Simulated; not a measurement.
La₂O₃ (La2O3 or Ni2Al3 type): measured values beside static-lattice DFT from the program (plane waves, PAW), each functional on its own relaxed cell.

Basis and source of the measured values:
- a, B₀: room temperature; 300 K; as given in Juan A. Santana, Jaron T. Krogel, Paul R. C. Kent et al., The Journal of Chemical Physics (2016), arXiv:1608.06321
- c: temperature not stated; as given in arXiv:1107.4261
- gap: optical gap; temperature not stated; phase assumed; as given in arXiv:1208.0503
- ΔH_f: room temperature; 298 K; as given in Yubo Zhang, Daniil A. Kitchaev, Julia Yang et al., npj Computational Materials (2018), doi:10.1038/s41524-018-0065-z

| quantity | measured | LDA | PBE |
|---|---|---|---|
| a (Å) | 3.934 | 3.883 | [?] |
| c (Å) | 6.130 | 5.951 | [?] |
| B₀ (GPa) | 113 | 124 | [?] |
| gap (eV) | 5.50 | 3.73 | [?] |
| ΔH_f (eV/atom) | -3.72 | -3.54 | [?] |

Q: Some entries are withheld; supply them.

A: 
- a (Å), PBE: 3.941
- c (Å), PBE: 6.188
- B₀ (GPa), PBE: 108
- gap (eV), PBE: 3.83
- ΔH_f (eV/atom), PBE: -3.38

Where the basis is not the static lattice, differences also hold thermal and zero-point effects, which the calculations leave out.

All cells were relaxed under the symmetry of their starts (and spin orders); stability against distortions was not tested throughout. Scalar-relativistic: spin–orbit coupling is off unless named, which matters more the heavier the elements.

Potentials: the earlier of the program's two PAW sets. The files were generated under PBE; for other functionals the program regenerates the frozen cores, and for LDA and PBEsol the local potential too.

The program is a plane-wave DFT code.

Formation energies count from the lowest solids of the elements computed at the same level, not from gases.
